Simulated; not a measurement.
# C₃H₅NO: single points with varied inputs

How do the results and run time of C₃H₅NO respond when the settings are drawn wide?

Method: the settings change from run to run; program: unnamed code, Gaussian basis.

### Step 1. The relaxed structure

The structure was relaxed beforehand with PBE0-D4 in a triple-zeta def2 set.

10 atoms, charge 0, spin multiplicity 1.

Atoms are counted from 1 here; the program's logs count them from 0.

Bond lengths: N1–C2 1.346 Å, N1–H6 1.004 Å, N1–H7 1.001 Å, C2–C3 1.349 Å, C2–H8 1.088 Å, C3–C4 1.440 Å, C3–H9 1.085 Å, C4–O5 1.211 Å, C4–H10 1.116 Å. Angles: C2–N1–H6 121.0°, C2–N1–H7 121.2°, H6–N1–H7 117.8°, N1–C2–C3 127.1°, N1–C2–H8 114.4°, C3–C2–H8 118.5°, C2–C3–C4 119.2°, C2–C3–H9 122.3°, C4–C3–H9 118.4°, C3–C4–O5 125.8°, C3–C4–H10 114.0°, O5–C4–H10 120.2°.

### Step 2. B2GP-PLYP/6-31G*

Set apart from the defaults: density fitting with cc-pVTZ-jkfit.

in.yaml reads:

```yaml
crystal:
  periodic: [false, false, false]
  atoms:
    - {symbol: N, position_ang: [0.635973, -0.358297, 1.708381]}
    - {symbol: C, position_ang: [0.508063, -0.127981, 0.388568]}
    - {symbol: C, position_ang: [-0.633060, 0.121199, -0.287357]}
    - {symbol: C, position_ang: [-0.573257, 0.349209, -1.708155]}
    - {symbol: O, position_ang: [-1.517930, 0.581697, -2.429564]}
    - {symbol: H, position_ang: [-0.166794, -0.371260, 2.310671]}
    - {symbol: H, position_ang: [1.529885, -0.548987, 2.116859]}
    - {symbol: H, position_ang: [1.444283, -0.149551, -0.164648]}
    - {symbol: H, position_ang: [-1.601448, 0.156857, 0.201291]}
    - {symbol: H, position_ang: [0.457285, 0.296015, -2.133044]}
basis:
  gaussian: {orbitals: "6-31G*", fitting: {mean_field: cc-pVTZ-jkfit}}
hamiltonian: {xc: {name: B2GP-PLYP}}
output: {forces: true}
```

Run with:

```sh
dft run in.yaml --threads 2 --pin off --events-out ev --progress --plain --max-ram 4352MiB
```

The log of the run, cut to the lines that bear on the results:

```text
Functional definition: B2GP-PLYP
  name "B2GP-PLYP"
  cite "Karton, Tarnopolsky, Lamère, Schatz & Martin, J. Phys. Chem. A 112, 12868 (2008) doi:10.1021/jp801805p"
  cite "Becke, Phys. Rev. A 38, 3098 (1988) doi:10.1103/PhysRevA.38.3098"
  cite "Lee, Yang & Parr, Phys. Rev. B 37, 785 (1988) doi:10.1103/PhysRevB.37.785"
[...]
545 factors; integrals over basis functions are off by at most 1.5e-1 eV
[...]
mean field -6711.64857168 eV, -246.6485356905 hartree, gradient 1.9e-6 eV, S^2 0.000000; 0 other end points of the search recorded, 0 dependent functions left out
5 core orbitals not correlated: weight in the atoms' cores, before any rotation towards them, 1.000 or more for the frozen orbitals, at most 0.000 for the correlated occupied ones
reference -6711.64865966 eV, -246.6485389236 hartree; 14, 14 occupied and 66, 66 virtual orbitals, 545 factors
second order -22.63878860 eV of doubles, -0.00000000 eV of singles
[...]
Total energy: -6719.79862355 eV, -246.9480445725 hartree
Atom 0 at     0.635973    -0.358297     1.708381 Å, force     0.085360    -0.048772     0.303451 eV/Å
Atom 1 at     0.508063    -0.127981     0.388568 Å, force     0.189389     0.031278    -0.348101 eV/Å
Atom 2 at    -0.633060     0.121199    -0.287357 Å, force    -0.279674     0.012821     0.123216 eV/Å
Atom 3 at    -0.573257     0.349209    -1.708155 Å, force     0.810135    -0.141135     0.263889 eV/Å
Atom 4 at    -1.517930     0.581697    -2.429564 Å, force    -0.788639     0.192201    -0.589295 eV/Å
Atom 5 at    -0.166794    -0.371260     2.310671 Å, force    -0.070107    -0.009280     0.083855 eV/Å
Atom 6 at     1.529885    -0.548987     2.116859 Å, force     0.077831    -0.029591     0.090667 eV/Å
Atom 7 at     1.444283    -0.149551    -0.164648 Å, force    -0.015978    -0.006872     0.061676 eV/Å
Atom 8 at    -1.601448     0.156857     0.201291 Å, force     0.031044    -0.001155    -0.013392 eV/Å
Atom 9 at     0.457285     0.296015    -2.133044 Å, force    -0.039361     0.000505     0.024036 eV/Å
Dipole moment:     0.702172    -0.268631     1.057176 e Å
```

Run time: 3.1 s. Hardware: 2 threads of Arm Neoverse V2, shared host.

Largest force 1.003 eV/Å, dipole 6.23 D.

### Step 3. B2PLYP/def2-TZVPD

This run has charge +1, multiplicity 2, high accuracy.

in.yaml: that of step 2 with these lines changed.

```diff
@@ -14,4 +14,7 @@
 basis:
-  gaussian: {orbitals: "6-31G*", fitting: {mean_field: cc-pVTZ-jkfit}}
-hamiltonian: {xc: {name: B2GP-PLYP}}
+  gaussian: {orbitals: def2-TZVPD}
+total_charge: 1
+magnetization: {spin_polarized: true, initial_magnetization: 1}
+hamiltonian: {xc: {name: B2PLYP}}
+accuracy: high
 output: {forces: true}
```

Launched as before.

The log of the run, cut to the lines that bear on the results:

```text
Functional definition: B2PLYP
  name "B2PLYP"
  cite "Grimme, J. Chem. Phys. 124, 034108 (2006) doi:10.1063/1.2148954"
  cite "Becke, Phys. Rev. A 38, 3098 (1988) doi:10.1103/PhysRevA.38.3098"
  cite "Lee, Yang & Parr, Phys. Rev. B 37, 785 (1988) doi:10.1103/PhysRevB.37.785"
[...]
3841 factors; integrals over basis functions are off by at most 5.7e-9 eV
[...]
mean field -6709.79777864 eV, -246.5805203006 hartree, gradient 5.8e-8 eV, S^2 0.839895; 2 other end points of the search recorded, 0 dependent functions left out
5 core orbitals not correlated: weight in the atoms' cores, before any rotation towards them, 1.000 or more for the frozen orbitals, at most 0.000 for the correlated occupied ones
reference -6709.79780666 eV, -246.5805213305 hartree; 14, 13 occupied and 214, 215 virtual orbitals, 3841 factors
second order -28.25883850 eV of doubles, -0.00000000 eV of singles
[...]
Atom 0 at     0.635973    -0.358297     1.708381 Å, force    -0.778144     0.416480    -2.277513 eV/Å
Atom 1 at     0.508063    -0.127981     0.388568 Å, force     2.857491    -0.739725     2.521945 eV/Å
Atom 2 at    -0.633060     0.121199    -0.287357 Å, force    -2.702833     0.303617     0.148213 eV/Å
Atom 3 at    -0.573257     0.349209    -1.708155 Å, force     0.735153     0.227350    -1.948239 eV/Å
Atom 4 at    -1.517930     0.581697    -2.429564 Å, force     0.080156    -0.144703     0.828799 eV/Å
Atom 5 at    -0.166794    -0.371260     2.310671 Å, force    -0.398996     0.002215     0.369609 eV/Å
Atom 6 at     1.529885    -0.548987     2.116859 Å, force     0.543670    -0.081156     0.189711 eV/Å
Atom 7 at     1.444283    -0.149551    -0.164648 Å, force    -0.003875    -0.015886     0.094647 eV/Å
Atom 8 at    -1.601448     0.156857     0.201291 Å, force    -0.034865     0.003752     0.015349 eV/Å
Atom 9 at     0.457285     0.296015    -2.133044 Å, force    -0.297757     0.028056     0.057481 eV/Å
Dipole moment:     0.842241    -0.348310     1.453508 e Å
```

Run time: 2.3 min. Hardware: 2 threads of Arm Neoverse V2, shared host; peak memory 1.9 GiB.

Largest force 3.882 eV/Å, ⟨S²⟩ 0.840.

### Step 4. B97/def2-SVP

Options: multiplicity 3.

in.yaml: that of step 3 with these lines changed.

```diff
@@ -14,7 +14,4 @@
 basis:
-  gaussian: {orbitals: def2-TZVPD}
-total_charge: 1
-magnetization: {spin_polarized: true, initial_magnetization: 1}
-hamiltonian: {xc: {name: B2PLYP}}
-accuracy: high
-output: {forces: true}
+  gaussian: {orbitals: def2-SVP}
+magnetization: {spin_polarized: true, initial_magnetization: 2}
+hamiltonian: {xc: {name: B97}}
```

Launched as before.

The log of the run, cut to the lines that bear on the results:

```text
Functional definition: B97
  name "B97"
  cite "Becke, J. Chem. Phys. 107, 8554 (1997) doi:10.1063/1.475007"
[...]
      + integral(e_c_pw_opposite_spin*poly(b97_u_opposite, cos0, cos1, cos2))
965 factors; integrals over basis functions are off by at most 1.5e-3 eV
[...]
mean field -6718.13818288 eV, -246.8870245033 hartree, gradient 7.3e-6 eV, S^2 2.010441; 3 other end points of the search recorded, 0 dependent functions left out
reference -6718.13820172 eV, -246.8870251955 hartree; 20, 18 occupied and 75, 77 virtual orbitals, 965 factors
Total energy: -6718.13820172 eV, -246.8870251955 hartree
```

Wall time 15 s (2 threads of Arm Neoverse V2, shared host); peak memory 0.31 GiB.

⟨S²⟩ 2.010.

### Step 5. wB97M-V/ANO-RCC-VTZP

Options: multiplicity 3, coordinates scaled by 1.25, relativity set to none.

in.yaml reads:

```yaml
crystal:
  periodic: [false, false, false]
  atoms:
    - {symbol: N, position_ang: [0.794966, -0.447872, 2.135476]}
    - {symbol: C, position_ang: [0.635078, -0.159977, 0.485709]}
    - {symbol: C, position_ang: [-0.791325, 0.151499, -0.359197]}
    - {symbol: C, position_ang: [-0.716571, 0.436512, -2.135194]}
    - {symbol: O, position_ang: [-1.897413, 0.727122, -3.036955]}
    - {symbol: H, position_ang: [-0.208492, -0.464075, 2.888338]}
    - {symbol: H, position_ang: [1.912356, -0.686234, 2.646074]}
    - {symbol: H, position_ang: [1.805354, -0.186939, -0.205810]}
    - {symbol: H, position_ang: [-2.001810, 0.196071, 0.251614]}
    - {symbol: H, position_ang: [0.571606, 0.370019, -2.666306]}
basis:
  gaussian: {orbitals: ANO-RCC-VTZP}
magnetization: {spin_polarized: true, initial_magnetization: 2}
hamiltonian: {xc: {name: wB97M-V}, pseudopotentials: {relativity: none}}
output: {forces: true}
```

The command is unchanged.

The log of the run, cut to the lines that bear on the results:

```text
Functional definition: wB97M-V
  name "wB97M-V"
  cite "Mardirossian & Head-Gordon, J. Chem. Phys. 144, 214110 (2016) doi:10.1063/1.4952647"
  cite "Becke, J. Chem. Phys. 107, 8554 (1997) doi:10.1063/1.475007"
  cite "Vydrov & Van Voorhis, J. Chem. Phys. 133, 244103 (2010) doi:10.1063/1.3521275"
  # Of w^i u^j: cxij and so on, Table III.
[...]
  gx(w, u) = 1 - cx + cx01*u + cx10*w
  gss(w, u) = css00 + css04*u^4 + css10*w + css20*w^2 + css43*w^4*u^3
  gos(w, u) = cos00 + cos10*w + (cos20 + cos21*u)*w^2 + (cos60 + cos61*u)*w^6
[...]
      + integral(e_c_pw_mod_opposite_spin*gos(b97_w_opposite, b97_u_opposite)) + vv10(b, c)
1365 factors; their error is unknown
372 factors; integrals over basis functions are off by at most 3.7e-5 eV
[...]
mean field -6715.54168213 eV, -246.7916048608 hartree, gradient 2.8e-5 eV, S^2 2.073053; 2 other end points of the search recorded, 0 dependent functions left out
[...]
WARN: the results are in doubt because the basis set is contracted for relativity, which is off
[...]
Atom 0 at     0.794966    -0.447872     2.135476 Å, force    -0.636982     0.064394    -0.324878 eV/Å
Atom 1 at     0.635078    -0.159977     0.485709 Å, force     2.073956    -0.422830     0.992554 eV/Å
Atom 2 at    -0.791325     0.151499    -0.359197 Å, force    -1.094422     0.401720    -1.620251 eV/Å
Atom 3 at    -0.716571     0.436512    -2.135194 Å, force    -2.978204     0.584636    -1.416902 eV/Å
Atom 4 at    -1.897413     0.727122    -3.036955 Å, force     7.474410    -1.908872     6.137608 eV/Å
Atom 5 at    -0.208492    -0.464075     2.888338 Å, force     4.518441     0.053329    -3.467798 eV/Å
Atom 6 at     1.912356    -0.686234     2.646074 Å, force    -5.042509     1.072819    -2.502950 eV/Å
Atom 7 at     1.805354    -0.186939    -0.205810 Å, force    -4.197985     0.071633     2.629844 eV/Å
Atom 8 at    -2.001810     0.196071     0.251614 Å, force     4.286185    -0.154204    -2.186041 eV/Å
Atom 9 at     0.571606     0.370019    -2.666306 Å, force    -4.402890     0.237373     1.758814 eV/Å
Dipole moment:     0.649899    -0.256984     1.033158 e Å
In doubt: the basis set is contracted for relativity, which is off
```

Wall time 55 s (2 threads of Arm Neoverse V2, shared host); peak memory 1.1 GiB.

Largest force 9.858 eV/Å, dipole 5.99 D, ⟨S²⟩ 2.073. The log holds a warning on this run.

### Step 6. BLYP/STO-3G

Options: charge +1, multiplicity 2, a grid of angular degree 47, finite nuclei, D3(BJ) with three-body dispersion, high accuracy.

in.yaml reads:

```yaml
crystal:
  periodic: [false, false, false]
  atoms:
    - {symbol: N, position_ang: [0.635973, -0.358297, 1.708381]}
    - {symbol: C, position_ang: [0.508063, -0.127981, 0.388568]}
    - {symbol: C, position_ang: [-0.633060, 0.121199, -0.287357]}
    - {symbol: C, position_ang: [-0.573257, 0.349209, -1.708155]}
    - {symbol: O, position_ang: [-1.517930, 0.581697, -2.429564]}
    - {symbol: H, position_ang: [-0.166794, -0.371260, 2.310671]}
    - {symbol: H, position_ang: [1.529885, -0.548987, 2.116859]}
    - {symbol: H, position_ang: [1.444283, -0.149551, -0.164648]}
    - {symbol: H, position_ang: [-1.601448, 0.156857, 0.201291]}
    - {symbol: H, position_ang: [0.457285, 0.296015, -2.133044]}
basis:
  gaussian: {orbitals: STO-3G, final_grid: {core_spheres: 20, valence_spheres: 16, degree: 47}, nuclear_model: gaussian}
total_charge: 1
magnetization: {spin_polarized: true, initial_magnetization: 1}
hamiltonian: {xc: {name: BLYP}, dispersion: d3bjatm}
accuracy: high
output: {forces: true}
```

The command is unchanged.

The log of the run, cut to the lines that bear on the results:

```text
Functional definition: BLYP
  name "BLYP"
  cite "Becke, Phys. Rev. A 38, 3098 (1988) doi:10.1103/PhysRevA.38.3098"
  cite "Lee, Yang & Parr, Phys. Rev. B 37, 785 (1988) doi:10.1103/PhysRevB.37.785"
[...]
591 factors; integrals over basis functions are off by at most 2.1e-8 eV
[...]
mean field -6631.41147072 eV, -243.6998766166 hartree, gradient 2.6e-8 eV, S^2 0.756780; 3 other end points of the search recorded, 0 dependent functions left out
[...]
reference -6631.41151216 eV, -243.6998781397 hartree; 19, 18 occupied and 11, 12 virtual orbitals, 591 factors
Total energy: -6631.78640406 eV, -243.7136551628 hartree
Atom 0 at     0.635973    -0.358297     1.708381 Å, force    -0.527293     0.244262    -1.046335 eV/Å
Atom 1 at     0.508063    -0.127981     0.388568 Å, force     2.606699    -0.037976     0.357778 eV/Å
Atom 2 at    -0.633060     0.121199    -0.287357 Å, force    -2.735654     0.039302    -0.437248 eV/Å
Atom 3 at    -0.573257     0.349209    -1.708155 Å, force     6.061391    -1.841879     3.918873 eV/Å
Atom 4 at    -1.517930     0.581697    -2.429564 Å, force    -6.757610     1.865666    -5.221630 eV/Å
Atom 5 at    -0.166794    -0.371260     2.310671 Å, force    -2.185754     0.012786     1.785258 eV/Å
Atom 6 at     1.529885    -0.548987     2.116859 Å, force     2.576383    -0.665053     1.172315 eV/Å
Atom 7 at     1.444283    -0.149551    -0.164648 Å, force     1.045144    -0.009681    -0.453856 eV/Å
Atom 8 at    -1.601448     0.156857     0.201291 Å, force    -0.853144     0.212083     0.436564 eV/Å
Atom 9 at     0.457285     0.296015    -2.133044 Å, force     0.769840     0.180491    -0.511718 eV/Å
Dipole moment:     0.478374    -0.157518     0.648570 e Å
```

It took 3.7 s on 2 threads of Arm Neoverse V2, shared host.

Largest force 8.741 eV/Å, ⟨S²⟩ 0.757.

(Continued in part 2 of 2.)
